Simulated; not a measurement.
# CHAlP (quartet): one geometry, many settings

Aim: run CHAlP (quartet) at one geometry under a spread of methods and options, and see what each costs and gives.

Computed with an electronic-structure code, Gaussian basis. Level: the settings change from run to run.

18 further runs of the same task are left out: 6 that didn't finish, 12 set aside as unsound or not needed. Runs told in other sessions of the task aren't counted.

## Step 1: The system

The geometry is a PBE0/def2-TZVP stationary point (not a proven minimum) of the parent state, kept for this charge and spin.

4 atoms, charge 0, spin multiplicity 4.

Atoms are counted from 1 here; the program's logs count them from 0.

Bond lengths: Al1–C3 1.813 Å, Al1–H4 1.559 Å, P2–C3 1.575 Å. Angles: C3–Al1–H4 180.0°, Al1–C3–P2 180.0°.

Geometry (Å):

```xyz
4
CHAlP
Al    0.00000    0.00000   -0.91050
P     0.00000    0.00000    2.47732
C     0.00000    0.00000    0.90267
H     0.00000    0.00000   -2.46950
```

## Step 2: CCSD(T) on UHF/def2-SVP

Input file in.yaml:

```yaml
crystal:
  periodic: [false, false, false]
  atoms:
    - {symbol: Al, position_ang: [0.000000, 0.000000, -0.910497]}
    - {symbol: P, position_ang: [0.000000, 0.000000, 2.477321]}
    - {symbol: C, position_ang: [0.000000, 0.000000, 0.902670]}
    - {symbol: H, position_ang: [0.000000, 0.000000, -2.469495]}
basis:
  gaussian: {orbitals: def2-SVP}
magnetization: {spin_polarized: true, initial_magnetization: 3}
hamiltonian: {pseudopotentials: {relativity: scalar}}
correlation: {method: ccsd_t, electrons: outside_noble_gas, diis_vectors: 4}
output: {forces: true}
```

The run is started by

```bash
$ dft run in.yaml --threads 1 --pin off --events-out ev --progress --plain --max-ram 2393MiB
```

What it wrote (excerpt; [...] marks lines left out):

```text
Functional definition: HF
  name "HF"
  cite "Fock, Z. Phys. 61, 126 (1930) doi:10.1007/BF01340294"
  parent pbe
[...]
513 factors; integrals over basis functions are off by at most 1.2e-3 eV
[...]
mean field -16921.24075446 eV, -621.8441280974 hartree, gradient 8.0e-6 eV, S^2 3.880125; 19 other end points of the search recorded, 0 dependent functions left out
determinant -16921.24075446 eV, -621.8441280974 hartree, with singles and doubles -16928.64708543 eV, -622.1163057405 hartree
determinant -16919.97355467 eV, -621.7975593640 hartree, with singles and doubles -16927.18316539 eV, -622.0625076714 hartree
determinant -16919.87061213 eV, -621.7937762954 hartree, with singles and doubles -16927.28070218 eV, -622.0660920821 hartree
determinant -16919.39306409 eV, -621.7762267288 hartree, with singles and doubles -16927.28253875 eV, -622.0661595749 hartree
determinant -16919.14420843 eV, -621.7670814519 hartree, with singles and doubles -16926.68551788 eV, -622.0442194624 hartree
determinant -16919.00989631 eV, -621.7621455726 hartree, with singles and doubles -16926.29656663 eV, -622.0299257679 hartree
determinant -16918.41154431 eV, -621.7401565422 hartree, with singles and doubles -16926.22527037 eV, -622.0273056784 hartree
determinant -16918.24106903 eV, -621.7338916912 hartree, with singles and doubles -16926.11765593 eV, -622.0233509207 hartree
11 core orbitals not correlated: weight in the atoms' cores, before any rotation towards them, 1.000 or more for the frozen orbitals, at most 0.000 for the correlated occupied ones
reference -16921.24075446 eV, -621.8441280974 hartree; 8, 5 occupied and 36, 39 virtual orbitals, 513 factors
second order -6.26769118 eV of doubles, -0.00000000 eV of singles
cycle   1  -7.40693351 eV  change   -6.0e-4 eV  update   2.9e-3
[...]
cycle  15  -7.40882734 eV  change    1.3e-7 eV  update   3.1e-7
perturbative correction -0.32263311 eV, -0.0118565482 hartree
[...]
Total energy: -16928.97221491 eV, -622.1282540285 hartree
Relativity: scalar
Atom 0 at     0.000000     0.000000    -0.910497 Å, force     0.000000    -0.000000    -0.295323 eV/Å
Atom 1 at     0.000000     0.000000     2.477321 Å, force     0.000000    -0.000000     7.373700 eV/Å
Atom 2 at     0.000000     0.000000     0.902670 Å, force     0.000000     0.000000    -7.091359 eV/Å
Atom 3 at     0.000000     0.000000    -2.469495 Å, force     0.000000    -0.000000     0.012982 eV/Å
Dipole moment:    -0.000000     0.000000    -0.393700 e Å
```

It took 21 s on 1 thread of Arm Neoverse V2, shared host.

From the report: ⟨S²⟩ of the determinant 3.880 (pure quartet: 3.75); correlation -7.7315 eV; T1 0.039; largest double amplitude 0.09.

## Step 3: MRCISD+Q(5,4)/6-31G

Input file in.yaml:

```yaml
crystal:
  periodic: [false, false, false]
  atoms:
    - {symbol: Al, position_ang: [0.000000, 0.000000, -0.910497]}
    - {symbol: P, position_ang: [0.000000, 0.000000, 2.477321]}
    - {symbol: C, position_ang: [0.000000, 0.000000, 0.902670]}
    - {symbol: H, position_ang: [0.000000, 0.000000, -2.469495]}
basis:
  gaussian: {orbitals: 6-31G}
magnetization: {spin_polarized: false, initial_magnetization: 3}
correlation: {method: fic_mrcisd_q, electrons: outside_noble_gas, active_space: {window: {electrons: 5, orbitals: 4}, states: [{multiplicity: 4, weights: [1, 1]}]}}
```

Launched as before.

What it wrote (excerpt; [...] marks lines left out):

```text
Functional definition: HF
  name "HF"
  cite "Fock, Z. Phys. 61, 126 (1930) doi:10.1007/BF01340294"
  parent pbe
[...]
759 factors; integrals over basis functions are off by at most 8.2e-8 eV
[...]
mean field -16893.15814698 eV, -620.8121113075 hartree, gradient 1.9e-6 eV, S^2 3.750000; 8 other end points of the search recorded, 0 dependent functions left out
reference -16893.15814698 eV, -620.8121113075 hartree; 19, 16 occupied and 18, 21 virtual orbitals, 759 factors
state -16893.13331816 eV, -620.8111988655 hartree
state -16893.13331816 eV, -620.8111988655 hartree
contracted CI cycle   1: correlation 0.00000000 eV, 0.0000000000 hartree, residual 1.43e1 eV
contracted CI cycle   2: correlation -3.94811351 eV, -0.1450904954 hartree, residual 2.74e0 eV
contracted CI cycle   3: correlation -4.17798010 eV, -0.1535379368 hartree, residual 8.40e-1 eV
[...]
contracted CI cycle   3: correlation -4.17798010 eV, -0.1535379368 hartree, residual 8.40e-1 eV
contracted CI cycle   4: correlation -4.19908673 eV, -0.1543135911 hartree, residual 2.96e-1 eV
contracted CI cycle   5: correlation -4.20179164 eV, -0.1544129948 hartree, residual 1.08e-1 eV
contracted CI cycle   6: correlation -4.20218987 eV, -0.1544276295 hartree, residual 4.06e-2 eV
contracted CI cycle   7: correlation -4.20224289 eV, -0.1544295779 hartree, residual 1.51e-2 eV
contracted CI cycle   8: correlation -4.20224995 eV, -0.1544298373 hartree, residual 5.80e-3 eV
contracted CI cycle   9: correlation -4.20225093 eV, -0.1544298732 hartree, residual 2.25e-3 eV
contracted CI cycle  10: correlation -4.20225108 eV, -0.1544298787 hartree, residual 8.74e-4 eV
state -16893.13331816 eV, -620.8111988655 hartree; corrected -16897.86992158 eV, -620.9852658306 hartree
state -16893.13331816 eV, -620.8111988655 hartree; corrected -16897.86992158 eV, -620.9852658306 hartree
Total energy: -16897.86992158 eV, -620.9852658306 hartree
```

Run time: 1.8 s. Hardware: 1 thread of Arm Neoverse V2, shared host.

From the report: 2 determinants; active occupations (of the averaged states) 1.50, 1.50, 1.00, 1.00.

## Step 4: NEVPT4(SD)(9,6)/6-31G

in.yaml, as its differences from that of step 3:

```diff
@@ -10,2 +10,4 @@
 magnetization: {spin_polarized: false, initial_magnetization: 3}
-correlation: {method: fic_mrcisd_q, electrons: outside_noble_gas, active_space: {window: {electrons: 5, orbitals: 4}, states: [{multiplicity: 4, weights: [1, 1]}]}}
+hamiltonian: {pseudopotentials: {relativity: none}}
+correlation: {method: fic_nevpt4_sd, electrons: valence, active_space: {window: {electrons: 9, orbitals: 6}, states: [{multiplicity: 4, weights: [0.5, 1, 1]}], root: 2}}
+scf: {lower_state_search: full}
```

Same command.

What it wrote (excerpt; [...] marks lines left out):

```text
Functional definition: HF
  name "HF"
  cite "Fock, Z. Phys. 61, 126 (1930) doi:10.1007/BF01340294"
  parent pbe
[...]
759 factors; integrals over basis functions are off by at most 8.2e-8 eV
[...]
mean field -16893.15814698 eV, -620.8121113075 hartree, gradient 1.9e-6 eV, S^2 3.750000; 15 other end points of the search recorded, 0 dependent functions left out
reference -16893.15814698 eV, -620.8121113075 hartree; 19, 16 occupied and 18, 21 virtual orbitals, 759 factors
state -16893.10825963 eV, -620.8102779814 hartree
state -16893.10825963 eV, -620.8102779814 hartree
state -16891.52099812 eV, -620.7519471968 hartree
state -16893.10825963 eV, -620.8102779814 hartree; corrected -16897.62822320 eV, -620.9763835786 hartree
state -16893.10825963 eV, -620.8102779814 hartree; corrected -16897.62822319 eV, -620.9763835786 hartree
state -16891.52099812 eV, -620.7519471968 hartree; corrected -16896.50964648 eV, -620.9352766424 hartree
an earlier search ended where averaged states of different weights were degenerate, so these states were given the mean of their weights and the orbitals were optimised with it
Total energy: -16896.50964648 eV, -620.9352766424 hartree
```

Wall time 4.5 s (1 thread of Arm Neoverse V2, shared host).


## Step 5: HF (ROHF)/6-31G*

Input file in.yaml:

```yaml
crystal:
  periodic: [false, false, false]
  atoms:
    - {symbol: Al, position_ang: [0.000000, 0.000000, -0.910497]}
    - {symbol: P, position_ang: [0.000000, 0.000000, 2.477321]}
    - {symbol: C, position_ang: [0.000000, 0.000000, 0.902670]}
    - {symbol: H, position_ang: [0.000000, 0.000000, -2.469495]}
basis:
  gaussian: {orbitals: "6-31G*"}
magnetization: {spin_polarized: false, initial_magnetization: 3}
hamiltonian: {xc: hf}
scf: {lower_state_search: full}
output: {forces: true, orbitals: {seedname: orbitals}}
```

Launched as before.

What it wrote (excerpt; [...] marks lines left out):

```text
Functional definition: HF
  name "HF"
  cite "Fock, Z. Phys. 61, 126 (1930) doi:10.1007/BF01340294"
  parent pbe
[...]
508 factors; integrals over basis functions are off by at most 7.3e-4 eV
[...]
mean field -16894.81217840 eV, -620.8728958411 hartree, gradient 1.2e-5 eV, S^2 3.750000; 9 other end points of the search recorded, 0 dependent functions left out
[...]
reference -16894.81217840 eV, -620.8728958411 hartree; 19, 16 occupied and 36, 39 virtual orbitals, 508 factors
Total energy: -16894.81217840 eV, -620.8728958411 hartree
Atom 0 at     0.000000     0.000000    -0.910497 Å, force    -0.000000    -0.000000     0.927047 eV/Å
Atom 1 at     0.000000     0.000000     2.477321 Å, force     0.000000    -0.000000     7.153014 eV/Å
Atom 2 at     0.000000     0.000000     0.902670 Å, force     0.000000     0.000000    -8.173098 eV/Å
Atom 3 at     0.000000     0.000000    -2.469495 Å, force    -0.000000     0.000000     0.093038 eV/Å
Dipole moment:     0.000000     0.000000    -0.814039 e Å
```

Wall time 3.2 s (1 thread of Arm Neoverse V2, shared host).

## Step 6: CCSD(T) on ROHF/cc-pVDZ

in.yaml, as its differences from that of step 5:

```diff
@@ -8,6 +8,4 @@
 basis:
-  gaussian: {orbitals: "6-31G*"}
+  gaussian: {orbitals: cc-pVDZ}
 magnetization: {spin_polarized: false, initial_magnetization: 3}
-hamiltonian: {xc: hf}
-scf: {lower_state_search: full}
-output: {forces: true, orbitals: {seedname: orbitals}}
+correlation: {method: ccsd_t, electrons: valence}
```

Launched as before.

What it wrote (excerpt; [...] marks lines left out):

```text
Functional definition: HF
  name "HF"
  cite "Fock, Z. Phys. 61, 126 (1930) doi:10.1007/BF01340294"
  parent pbe
[...]
549 factors; integrals over basis functions are off by at most 1.2e-3 eV
[...]
mean field -16895.68035346 eV, -620.9048006863 hartree, gradient 2.3e-6 eV, S^2 3.750000; 20 other end points of the search recorded, 0 dependent functions left out
[...]
determinant -16895.68035346 eV, -620.9048006863 hartree, with singles and doubles -16903.61073529 eV, -621.1962368429 hartree
determinant -16894.45205438 eV, -620.8596615276 hartree, with singles and doubles -16902.16154014 eV, -621.1429799035 hartree
determinant -16894.31022492 eV, -620.8544493911 hartree, with singles and doubles -16902.16990138 eV, -621.1432871734 hartree
determinant -16893.78047888 eV, -620.8349815831 hartree, with singles and doubles -16902.26410120 eV, -621.1467489531 hartree
determinant -16893.67946104 eV, -620.8312692461 hartree, with singles and doubles -16901.58288404 eV, -621.1217146840 hartree
determinant -16893.54622624 eV, -620.8263729576 hartree, with singles and doubles -16901.27745411 eV, -621.1104903413 hartree
determinant -16892.99725050 eV, -620.8061984710 hartree, with singles and doubles -16901.19803002 eV, -621.1075715597 hartree
determinant -16892.85823659 eV, -620.8010898042 hartree, with singles and doubles -16901.10040493 eV, -621.1039839039 hartree
11 core orbitals not correlated: weight in the atoms' cores, before any rotation towards them, 1.000 or more for the frozen orbitals, at most 0.000 for the correlated occupied ones
reference -16895.68035346 eV, -620.9048006863 hartree; 8, 5 occupied and 36, 39 virtual orbitals, 549 factors
second order -6.85000524 eV of doubles, -0.14905295 eV of singles
cycle   1  -7.93139300 eV  change   -1.0e-3 eV  update   2.9e-3
[...]
cycle   9  -7.93320156 eV  change   -9.2e-6 eV  update   1.3e-5
perturbative correction -0.34900006 eV, -0.0128255158 hartree
Total energy: -16903.96255509 eV, -621.2091659822 hartree
```

It took 16 s on 1 thread of Arm Neoverse V2, shared host.

From the report: correlation -8.2822 eV; T1 0.035; largest double amplitude 0.08.

## Step 7: The runs in one table

Where basis and cores are those of an earlier RCCSDT(Q)/cc-pVDZ run (-16904.0596 eV), and the records show the same count of frozen orbitals and kind of state, the miss against it is given; a blank cell means that this couldn't be shown.

```
                                               level         correlated  functions  energy (eV)  from RCCSDT(Q) (meV)   time
            CCSD(T) on UHF/def2-SVP (relativity set)  outside noble gas         55  -16928.9722                         21 s
        MRCISD+Q(5,4)/6-31G (mean of several states)  outside noble gas         37  -16897.8699                        1.8 s
NEVPT4(SD)(9,6)/6-31G (excited root 2 of an average)            valence         37  -16896.5096                        4.5 s
                                    HF (ROHF)/6-31G*                            55  -16894.8122                        3.2 s
                             CCSD(T) on ROHF/cc-pVDZ            valence         55  -16903.9626                  97.0   16 s
```

## Step 8: Summary of results

```
quantity                                                value
    runs                                                    5
quickest  MRCISD+Q(5,4)/6-31G (mean of several states), 1.8 s
 slowest       CCSD(T) on UHF/def2-SVP (relativity set), 21 s
```

Total energies in different bases, with other cores or another treatment of relativity can't be set against each other. CCSD(T) on UHF/def2-SVP (relativity set) took 11 times as long as MRCISD+Q(5,4)/6-31G (mean of several states); the jobs differ in more than the method.
